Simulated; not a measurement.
We consider 1T (CdI2-type) ZrS2, described by r²SCAN0 (PAW).

Numerical settings: plane-wave cutoff 520 eV, 9×9×4 k mesh (along the axes of the cell as run), Fermi–Dirac smearing 0.01 eV, scalar-relativistic PAW data made under PBE.

Cell (relaxed at this level):

```cif
data_S2Zr
_chemical_formula_sum 'Zr1 S2'
_space_group_name_H-M_alt 'P-3m1'
_space_group_IT_number 164
_space_group_name_Hall '-P 3 2"'
_cell_length_a 3.68453
_cell_length_b 3.68453
_cell_length_c 6.11309
_cell_angle_alpha 90.000
_cell_angle_beta 90.000
_cell_angle_gamma 120.000
loop_
_atom_site_label
_atom_site_type_symbol
_atom_site_symmetry_multiplicity
_atom_site_Wyckoff_symbol
_atom_site_fract_x
_atom_site_fract_y
_atom_site_fract_z
_atom_site_occupancy
Zr1 Zr 1 a 0.00000 0.00000 0.00000 1
S1 S 2 d 0.33333 0.66667 0.23347 1
```

Give the computed band gap and smallest direct gap on the k points sampled.


- band gap: 2.83 eV
- smallest direct gap on the k points sampled: 3.51 eV

Measured, for comparison: band gap 1.7 eV (temperature not stated, not corrected to a static lattice, fundamental, indirect, our sources range from 1.68 to 1.78; as tabulated in Rybak et al. (2022), arXiv:2210.12074).

Note: the cell comes from a level without a dispersion term, which matters for the spacing of layers, chains or molecules; the cell has widely spaced layers and the level no dispersion term, so their spacing and the moduli can rest on weak binding.

Spin–orbit coupling is not included.

Computed values are for the static lattice.

Computing time: very roughly 60 core-minutes.

The program is a quantum-chemistry and plane-wave code.
